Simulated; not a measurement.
# AlSiH (singlet): correlated methods under varied settings at distance Si1–Al2 = 2.647 Å

What do other methods and options give for AlSiH (singlet) at this geometry, and how long do they take?

The runs use an electronic-structure code, Gaussian basis; the settings change from run to run.

22 further runs of the same task are left out: 4 for a known fault of the program, 1 for a mislabelled method, 12 that didn't finish, 5 set aside as unsound or not needed.

## 1. What is computed

The geometry derives from a PBE0/def2-TZVP stationary point (not a proven minimum). One bond is set to the value named and the two fragments are kept rigid.

3 atoms, charge 0, spin multiplicity 1.

Atoms are counted from 1 here; the program's logs count them from 0.

Bond lengths: Si1–Al2 2.647 Å, Si1–H3 1.545 Å. Angles: Al2–Si1–H3 78.2°.

## 2. BCCD on RHF/STO-3G

in.yaml

```yaml
crystal:
  periodic: [false, false, false]
  atoms:
    - {symbol: Si, position_ang: [0.000000, -0.066010, 1.277710]}
    - {symbol: Al, position_ang: [0.000000, 0.014356, -1.367591]}
    - {symbol: H, position_ang: [0.000000, 1.455013, 1.006599]}
basis:
  gaussian: {orbitals: STO-3G}
magnetization: {spin_polarized: false}
correlation: {method: bccd, electrons: all}
scf: {lower_state_search: light}
output: {forces: true}
```

Launch:

```console
> dft run in.yaml --threads 1 --pin off --events-out ev --progress --plain --max-ram 2393MiB
```

What it wrote, cut to the lines that bear on the results:

```text
Functional definition: HF
  name "HF"
  cite "Fock, Z. Phys. 61, 126 (1930) doi:10.1007/BF01340294"
  parent pbe
[...]
198 factors; integrals over basis functions are off by at most 8.4e-5 eV
[...]
mean field -14286.00741777 eV, -525.0010891993 hartree, gradient 3.6e-6 eV, S^2 0.000000; 2 other end points of the search recorded, 0 dependent functions left out; unrestricted orbitals would lower it
determinant -14286.00741777 eV, -525.0010891993 hartree, with singles and doubles -14288.49782765 eV, -525.0926100746 hartree
determinant -14282.97292152 eV, -524.8895735191 hartree, with singles and doubles -14286.42305457 eV, -525.0163635700 hartree
reference -14286.00741777 eV, -525.0010891993 hartree; 14, 14 occupied and 5, 5 virtual orbitals, 198 factors
second order -1.67762896 eV of doubles, -0.00000000 eV of singles
cycle   1  -2.49109679 eV  change   -6.9e-4 eV  update   3.5e-3
[...]
cycle  11  -2.49042221 eV  change    3.0e-8 eV  update   1.0e-6
[...]
Total energy: -14288.49783997 eV, -525.0926105273 hartree
Atom 0 at     0.000000    -0.066010     1.277710 Å, force     0.000000     0.843605    -2.318429 eV/Å
Atom 1 at     0.000000     0.014356    -1.367591 Å, force    -0.000000    -0.270062     1.843947 eV/Å
Atom 2 at     0.000000     1.455013     1.006599 Å, force     0.000000    -0.573543     0.474482 eV/Å
Dipole moment:     0.000000    -0.108266    -0.541137 e Å
```

It took 0.3 s on 1 thread of AMD EPYC 9R45, shared host.

From the report: correlation -2.4904 eV; largest double amplitude 0.14.

## 3. BCCD/6-31++G**

Changes to in.yaml since step 2:

```diff
@@ -7,6 +7,6 @@
 basis:
-  gaussian: {orbitals: STO-3G}
+  gaussian: {orbitals: "6-31++G**"}
 magnetization: {spin_polarized: false}
-correlation: {method: bccd, electrons: all}
-scf: {lower_state_search: light}
+hamiltonian: {xc: {name: PBE}}
+correlation: {method: bccd, electrons: outside_noble_gas}
 output: {forces: true}
```

The command is unchanged.

What it wrote, cut to the lines that bear on the results:

```text
Functional definition: PBE
  name "PBE"
  cite "Perdew, Burke & Ernzerhof, Phys. Rev. Lett. 77, 3865 (1996) doi:10.1103/PhysRevLett.77.3865"
  parent pbe
[...]
429 factors; integrals over basis functions are off by at most 6.7e-4 eV
[...]
mean field -14478.85170769 eV, -532.0879861393 hartree, gradient 1.9e-6 eV, S^2 0.000000; 5 other end points of the search recorded, 0 dependent functions left out; unrestricted orbitals would lower it
unrestricted determinant -14457.89292012 eV, -531.3177649028 hartree, S^2 1.1050
10 core orbitals not correlated: weight in the atoms' cores, before any rotation towards them, 1.000 or more for the frozen orbitals, at most 0.000 for the correlated occupied ones
reference -14456.84307283 eV, -531.2791837262 hartree; 4, 4 occupied and 38, 38 virtual orbitals, 429 factors
second order -3.33957346 eV of doubles, -0.19386439 eV of singles
cycle   1  -4.06674792 eV  change   -5.4e-1 eV  update   8.3e-2
[...]
cycle  26  -4.39071886 eV  change   -1.2e-8 eV  update   2.7e-8
[...]
the multipliers restart with 30 DIIS vectors
Total energy: -14461.23379169 eV, -531.4405396681 hartree
Atom 0 at     0.000000    -0.066010     1.277710 Å, force    -0.000000     0.171491    -0.184210 eV/Å
Atom 1 at     0.000000     0.014356    -1.367591 Å, force    -0.000000    -0.029150     0.114175 eV/Å
Atom 2 at     0.000000     1.455013     1.006599 Å, force     0.000000    -0.142341     0.070036 eV/Å
Dipole moment:    -0.000000    -0.069718    -0.192626 e Å
```

Wall time 6 s (1 thread of AMD EPYC 9R45, shared host).

From the report: correlation -4.3907 eV; largest double amplitude 0.09.

## 4. FCI/STO-3G

in.yaml

```yaml
crystal:
  periodic: [false, false, false]
  atoms:
    - {symbol: Si, position_ang: [0.000000, -0.066010, 1.277710]}
    - {symbol: Al, position_ang: [0.000000, 0.014356, -1.367591]}
    - {symbol: H, position_ang: [0.000000, 1.455013, 1.006599]}
basis:
  gaussian: {orbitals: STO-3G}
correlation: {method: fci, electrons: valence}
```

Launched as before.

What it wrote:

```text
Functional definition: HF
  name "HF"
  cite "Fock, Z. Phys. 61, 126 (1930) doi:10.1007/BF01340294"
  parent pbe
  exchange = exact_x
  correlation = 0
304 factors; integrals over basis functions are off by at most 2.7e-8 eV
mean field evaluation 1: about -14285.5396 eV, gradient 7.7e0 eV
mean field evaluation 2: about -14285.5508 eV, gradient 7.7e0 eV
mean field evaluation 4: about -14286.0050 eV, gradient 5.0e-1 eV
mean field evaluation 8: about -14286.0074 eV, gradient 8.8e-7 eV
mean field evaluation 16: about -14282.9730 eV, gradient 6.2e-6 eV
mean field -14286.00744840 eV, -525.0010903249 hartree, gradient 7.4e-6 eV, S^2 0.000000; 2 other end points of the search recorded, 0 dependent functions left out; unrestricted orbitals would lower it
10 core orbitals not correlated: weight in the atoms' cores, before any rotation towards them, 1.000 or more for the frozen orbitals, at most 0.000 for the correlated occupied ones
reference -14286.00744840 eV, -525.0010903249 hartree; 4, 4 occupied and 5, 5 virtual orbitals, 304 factors
state -14288.29558815 eV, -525.0851779098 hartree
Total energy: -14288.29558815 eV, -525.0851779098 hartree
```

It took 0.21 s on 1 thread of AMD EPYC 9R45, shared host.

From the report: 8,036 determinants, symmetry A'.

## 5. CCSDT on RHF/6-31G

Changes to in.yaml since step 4:

```diff
@@ -7,3 +7,6 @@
 basis:
-  gaussian: {orbitals: STO-3G}
-correlation: {method: fci, electrons: valence}
+  gaussian: {orbitals: 6-31G}
+magnetization: {spin_polarized: false}
+correlation: {method: ccsdt, electrons: outside_noble_gas}
+accuracy: high
+output: {forces: true}
```

Launched as before.

What it wrote, cut to the lines that bear on the results:

```text
Functional definition: HF
  name "HF"
  cite "Fock, Z. Phys. 61, 126 (1930) doi:10.1007/BF01340294"
  parent pbe
[...]
587 factors; integrals over basis functions are off by at most 4.4e-9 eV
[...]
mean field -14456.40213728 eV, -531.2629796439 hartree, gradient 8.0e-9 eV, S^2 0.000000; 11 other end points of the search recorded, 0 dependent functions left out; unrestricted orbitals would lower it
determinant -14456.40213728 eV, -531.2629796439 hartree, with singles and doubles -14458.96930329 eV, -531.3573212544 hartree
determinant -14455.42236038 eV, -531.2269735067 hartree, with singles and doubles -14458.69692151 eV, -531.3473114086 hartree
determinant -14456.40213728 eV, -531.2629796439 hartree, with singles and doubles -14458.97230064 eV, -531.3574314052 hartree
determinant -14455.42236038 eV, -531.2269735067 hartree, with singles and doubles -14458.71451061 eV, -531.3479577963 hartree
10 core orbitals not correlated: weight in the atoms' cores, before any rotation towards them, 1.000 or more for the frozen orbitals, at most 0.000 for the correlated occupied ones
reference -14456.40213728 eV, -531.2629796439 hartree; 4, 4 occupied and 14, 14 virtual orbitals, 587 factors
second order -1.74249572 eV of doubles, -0.00000000 eV of singles
cycle   1  -2.23613969 eV  change   -4.9e-1 eV  update   8.9e-2
[...]
cycle  47  -2.65399560 eV  change   1.6e-10 eV  update  4.8e-10
[...]
Total energy: -14459.05613288 eV, -531.3605121831 hartree
Atom 0 at     0.000000    -0.066010     1.277710 Å, force     0.000000    -0.682630     0.430580 eV/Å
Atom 1 at     0.000000     0.014356    -1.367591 Å, force     0.000000    -0.049736    -0.408103 eV/Å
Atom 2 at     0.000000     1.455013     1.006599 Å, force    -0.000000     0.732366    -0.022477 eV/Å
Dipole moment:     0.000000    -0.010663    -0.293674 e Å
```

It took 1.5 s on 1 thread of AMD EPYC 9R45, shared host.

From the report: correlation -2.6540 eV; T1 0.017; largest double amplitude 0.38.

## 6. CCSDT(Q)/B on RHF/STO-3G

Changes to in.yaml since step 5:

```diff
@@ -7,6 +7,6 @@
 basis:
-  gaussian: {orbitals: 6-31G}
+  gaussian: {orbitals: STO-3G}
 magnetization: {spin_polarized: false}
-correlation: {method: ccsdt, electrons: outside_noble_gas}
-accuracy: high
+hamiltonian: {pseudopotentials: {relativity: scalar}}
+correlation: {method: ccsdt_q_b, electrons: outside_noble_gas}
 output: {forces: true}
```

Launched as before.

What it wrote, cut to the lines that bear on the results:

```text
Functional definition: HF
  name "HF"
  cite "Fock, Z. Phys. 61, 126 (1930) doi:10.1007/BF01340294"
  parent pbe
[...]
304 factors; integrals over basis functions are off by at most 2.7e-8 eV
[...]
mean field -14307.82749782 eV, -525.8029623511 hartree, gradient 7.4e-6 eV, S^2 0.000000; 2 other end points of the search recorded, 0 dependent functions left out; unrestricted orbitals would lower it
determinant -14307.82749782 eV, -525.8029623511 hartree, with singles and doubles -14310.09147865 eV, -525.8861621119 hartree
determinant -14304.79328933 eV, -525.6914572457 hartree, with singles and doubles -14308.01330659 eV, -525.8097906976 hartree
10 core orbitals not correlated: weight in the atoms' cores, before any rotation towards them, 1.000 or more for the frozen orbitals, at most 0.000 for the correlated occupied ones
reference -14307.82749782 eV, -525.8029623511 hartree; 4, 4 occupied and 5, 5 virtual orbitals, 304 factors
second order -1.42858296 eV of doubles, -0.00000000 eV of singles
cycle   1  -1.91273582 eV  change   -4.8e-1 eV  update   8.0e-2
[...]
cycle  20  -2.28098870 eV  change   -5.8e-7 eV  update   6.8e-7
perturbative correction -0.00308665 eV, -0.0001134324 hartree
[...]
Total energy: -14310.11157318 eV, -525.8869005722 hartree
Relativity: scalar
Atom 0 at     0.000000    -0.066010     1.277710 Å, force    -0.000000     0.806339    -2.254653 eV/Å
Atom 1 at     0.000000     0.014356    -1.367591 Å, force     0.000000    -0.256275     1.806347 eV/Å
Atom 2 at     0.000000     1.455013     1.006599 Å, force     0.000000    -0.550064     0.448306 eV/Å
Dipole moment:    -0.000000    -0.106129    -0.537864 e Å
```

Wall time 1.1 s (1 thread of AMD EPYC 9R45, shared host).

From the report: correlation -2.2841 eV; T1 0.012; largest double amplitude 0.15.

## 7. CISD/def2-SVP

in.yaml

```yaml
crystal:
  periodic: [false, false, false]
  atoms:
    - {symbol: Si, position_ang: [0.000000, -0.066010, 1.277710]}
    - {symbol: Al, position_ang: [0.000000, 0.014356, -1.367591]}
    - {symbol: H, position_ang: [0.000000, 1.455013, 1.006599]}
basis:
  gaussian: {orbitals: def2-SVP}
correlation: {active_space: {ras: {orbitals: [4, 0, 27], electrons: 8, max_holes: 2, max_particles: 2}, fixed_orbitals: true}}
```

Launched as before.

What it wrote:

```text
Functional definition: HF
  name "HF"
  cite "Fock, Z. Phys. 61, 126 (1930) doi:10.1007/BF01340294"
  parent pbe
  exchange = exact_x
  correlation = 0
377 factors; integrals over basis functions are off by at most 1.3e-3 eV
mean field evaluation 1: about -14450.8716 eV, gradient 1.2e1 eV
mean field evaluation 2: about -14450.8725 eV, gradient 1.2e1 eV
mean field evaluation 4: about -14452.1029 eV, gradient 1.4e0 eV
mean field evaluation 8: about -14452.1284 eV, gradient 2.2e-3 eV
mean field evaluation 16: about -14453.3155 eV, gradient 3.1e-1 eV
mean field evaluation 32: about -14452.1284 eV, gradient 1.0e-4 eV
mean field evaluation 64: about -14443.7017 eV, gradient 1.7e1 eV
mean field -14453.32053075 eV, -531.1497326925 hartree, gradient 2.4e-6 eV, S^2 0.000000; 7 other end points of the search recorded, 0 dependent functions left out
reference -14453.32053075 eV, -531.1497326925 hartree; 14, 14 occupied and 27, 27 virtual orbitals, 377 factors
state -14457.23210236 eV, -531.2934802978 hartree
Total energy: -14457.23210236 eV, -531.2934802978 hartree
```

It took 0.39 s on 1 thread of AMD EPYC 9R45, shared host.

From the report: 8,893 determinants.

## 8. MP2 on UHF/6-31++G**

in.yaml

```yaml
crystal:
  periodic: [false, false, false]
  atoms:
    - {symbol: Si, position_ang: [0.000000, -0.066010, 1.277710]}
    - {symbol: Al, position_ang: [0.000000, 0.014356, -1.367591]}
    - {symbol: H, position_ang: [0.000000, 1.455013, 1.006599]}
basis:
  gaussian: {orbitals: "6-31++G**", fitting: {mean_field: def2-universal-jkfit}, point_charges: [{charge: -1.00, position_ang: [4.256, -0.615, 0.258]}]}
magnetization: {spin_polarized: true, initial_magnetization: 0}
correlation: {method: mp2, electrons: valence}
accuracy: high
output: {forces: true}
```

Launched as before.

What it wrote, cut to the lines that bear on the results:

```text
Functional definition: HF
  name "HF"
  cite "Fock, Z. Phys. 61, 126 (1930) doi:10.1007/BF01340294"
  parent pbe
[...]
274 factors; integrals over basis functions are off by at most 3.7e-1 eV
[...]
mean field -14458.15386942 eV, -531.3273546125 hartree, gradient 2.3e-8 eV, S^2 0.968372; 12 other end points of the search recorded, 0 dependent functions left out
10 core orbitals not correlated: weight in the atoms' cores, before any rotation towards them, 1.000 or more for the frozen orbitals, at most 0.000 for the correlated occupied ones
reference -14458.15386942 eV, -531.3273546125 hartree; 4, 4 occupied and 38, 38 virtual orbitals, 274 factors
second order -2.75283531 eV of doubles, -0.00000000 eV of singles
[...]
Total energy: -14460.90670473 eV, -531.4285194443 hartree
Atom 0 at     0.000000    -0.066010     1.277710 Å, force    -0.009673     0.177742    -0.852009 eV/Å
Atom 1 at     0.000000     0.014356    -1.367591 Å, force     0.188628    -0.076006     0.861529 eV/Å
Atom 2 at     0.000000     1.455013     1.006599 Å, force     0.026783    -0.141408     0.060133 eV/Å
Dipole moment:     0.437176    -0.113662    -0.276382 e Å
```

Run time: 0.9 s. Hardware: 1 thread of AMD EPYC 9R45, shared host.

From the report: ⟨S²⟩ of the determinant 0.968 (pure singlet: 0.00). The determinant is far from a pure spin state, so its energy mixes those of several spin states (harmless only where they are near-degenerate, as at dissociation).

## 9. CASCI(2,5)/6-31G*

in.yaml

```yaml
crystal:
  periodic: [false, false, false]
  atoms:
    - {symbol: Si, position_ang: [0.000000, -0.066010, 1.277710]}
    - {symbol: Al, position_ang: [0.000000, 0.014356, -1.367591]}
    - {symbol: H, position_ang: [0.000000, 1.455013, 1.006599]}
basis:
  gaussian: {orbitals: "6-31G*"}
correlation: {active_space: {window: {electrons: 2, orbitals: 5}, fixed_orbitals: true}}
```

Launched as before.

What it wrote:

```text
Functional definition: HF
  name "HF"
  cite "Fock, Z. Phys. 61, 126 (1930) doi:10.1007/BF01340294"
  parent pbe
  exchange = exact_x
  correlation = 0
362 factors; integrals over basis functions are off by at most 1.0e-3 eV
mean field evaluation 1: about -14454.8405 eV, gradient 1.2e1 eV
mean field evaluation 2: about -14454.8443 eV, gradient 1.2e1 eV
mean field evaluation 4: about -14456.0116 eV, gradient 1.3e0 eV
mean field evaluation 8: about -14456.0347 eV, gradient 1.8e-3 eV
mean field evaluation 16: about -14457.1869 eV, gradient 3.0e-1 eV
mean field evaluation 32: about -14456.0347 eV, gradient 2.0e-4 eV
mean field evaluation 64: about -14449.3816 eV, gradient 1.2e1 eV
mean field evaluation 96: about -14457.1909 eV, gradient 2.9e-1 eV
mean field -14457.18852169 eV, -531.2918787377 hartree, gradient 2.6e-6 eV, S^2 0.000000; 9 other end points of the search recorded, 0 dependent functions left out
reference -14457.18852169 eV, -531.2918787377 hartree; 14, 14 occupied and 26, 26 virtual orbitals, 362 factors
state -14457.33093808 eV, -531.2971124435 hartree
Total energy: -14457.33093808 eV, -531.2971124435 hartree
```

It took 0.3 s on 1 thread of AMD EPYC 9R45, shared host.

From the report: 13 determinants; active occupations 1.96, 0.02, 0.01, 0.01, 0.00.

## 10. CCSD on RHF/cc-pVTZ

Changes to in.yaml since step 9:

```diff
@@ -7,3 +7,5 @@
 basis:
-  gaussian: {orbitals: "6-31G*"}
-correlation: {active_space: {window: {electrons: 2, orbitals: 5}, fixed_orbitals: true}}
+  gaussian: {orbitals: cc-pVTZ}
+magnetization: {spin_polarized: false}
+correlation: {method: ccsd, electrons: valence}
+accuracy: high
```

The command is unchanged.

What it wrote, cut to the lines that bear on the results:

```text
Functional definition: HF
  name "HF"
  cite "Fock, Z. Phys. 61, 126 (1930) doi:10.1007/BF01340294"
  parent pbe
[...]
1287 factors; integrals over basis functions are off by at most 3.8e-9 eV
[...]
mean field -14458.58764719 eV, -531.3432956515 hartree, gradient 1.6e-8 eV, S^2 0.000000; 8 other end points of the search recorded, 0 dependent functions left out; unrestricted orbitals would lower it
[...]
determinant -14458.58764719 eV, -531.3432956515 hartree, with singles and doubles -14463.84141327 eV, -531.5363679937 hartree
determinant -14457.47220600 eV, -531.3023039440 hartree, with singles and doubles -14463.18385036 eV, -531.5122030027 hartree
10 core orbitals not correlated: weight in the atoms' cores, before any rotation towards them, 1.000 or more for the frozen orbitals, at most 0.000 for the correlated occupied ones
reference -14458.58764719 eV, -531.3432956515 hartree; 4, 4 occupied and 68, 68 virtual orbitals, 1287 factors
second order -4.10631310 eV of doubles, -0.00000000 eV of singles
cycle   1  -5.11715038 eV  change   -1.9e-1 eV  update   2.5e-2
[...]
cycle  31  -5.13397438 eV  change   1.7e-11 eV  update  7.3e-10
Total energy: -14463.72162157 eV, -531.5319657300 hartree
```

Run time: 3.3 s. Hardware: 1 thread of AMD EPYC 9R45, shared host; peak memory 0.32 GiB.

From the report: correlation -5.1340 eV; T1 0.018; largest double amplitude 0.10.

## 11. The runs in one table

| level | correlated | functions | energy (eV) | time |
| --- | --- | --- | --- | --- |
| BCCD on RHF/STO-3G | all | 19 | -14288.4978 | 0.3 s |
| BCCD/6-31++G** (on PBE orbitals) | outside noble gas | 52 | -14461.2338 | 6 s |
| FCI/STO-3G | valence | 19 | -14288.2956 | 0.21 s |
| CCSDT on RHF/6-31G | outside noble gas | 28 | -14459.0561 | 1.5 s |
| CCSDT(Q)/B on RHF/STO-3G (relativity set) | outside noble gas | 19 | -14310.1116 | 1.1 s |
| CISD/def2-SVP | outside noble gas | 41 | -14457.2321 | 0.39 s |
| MP2 on UHF/6-31++G** (beside a point charge) | valence | 52 | -14460.9067 | 0.9 s |
| CASCI(2,5)/6-31G* |  | 40 | -14457.3309 | 0.3 s |
| CCSD on RHF/cc-pVTZ | valence | 82 | -14463.7216 | 3.3 s |

## 12. Results

| quantity | value |
| --- | --- |
| runs | 9 |
| quickest | FCI/STO-3G, 0.21 s |
| slowest | BCCD/6-31++G** (on PBE orbitals), 6 s |

In words: Total energies in different bases, with other cores or another treatment of relativity can't be set against each other. BCCD/6-31++G** (on PBE orbitals) took 29 times as long as FCI/STO-3G; the jobs differ in more than the method.
